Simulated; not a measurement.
According to r²SCAN in a plane-wave PAW code, BAs in the zinc blende structure (F-43m) relaxes to a = 4.784 Å. As has 4 nearest neighbours from 2.07 Å (tetrahedral); B has 4 nearest neighbours from 2.07 Å (tetrahedral).

It is gapped at this level: 1.37 eV (indirect). The valence maximum lies at Γ and the conduction minimum on the Γ–X line, 79 % of the way from Γ (6 equivalent valleys). HSE06 on the same cell gives 1.83 eV. Gap from r²SCAN with spin–orbit coupling: 1.31 eV. The electron mass is 0.21, 0.21, 1.1 mₑ (principal values).

An equation-of-state fit gives a bulk modulus of 141 GPa. Bader charges are As -0.21, B +0.21 e.

Measured, for comparison: gap (eV) 1.82 [indirect, absorption edge; room temperature; sources disagree; as given in Joon Sang Kang, Man Li, Huan Wu et al., Applied Physics Letters (2019), arXiv:1911.11281] against 1.37 (1.31 with spin–orbit coupling); HSE06 1.83; a (Å) 4.777 [room temperature; as given in M J Lucero, T M Henderson, G E Scuseria, Journal of Physics Condensed Matter (2012), arXiv:1111.4515] against 4.784; B₀ (GPa) 142 [temperature not stated; as given in PMC11618452 (zinc blende boron arsenide), quoting Tian et al.] against 141. The calculation is for a static lattice.

Symmetry was held in the r²SCAN relaxation. Scalar-relativistic: spin–orbit coupling is off unless named, which matters more the heavier the elements.

Potentials: the later of the program's two PAW sets.
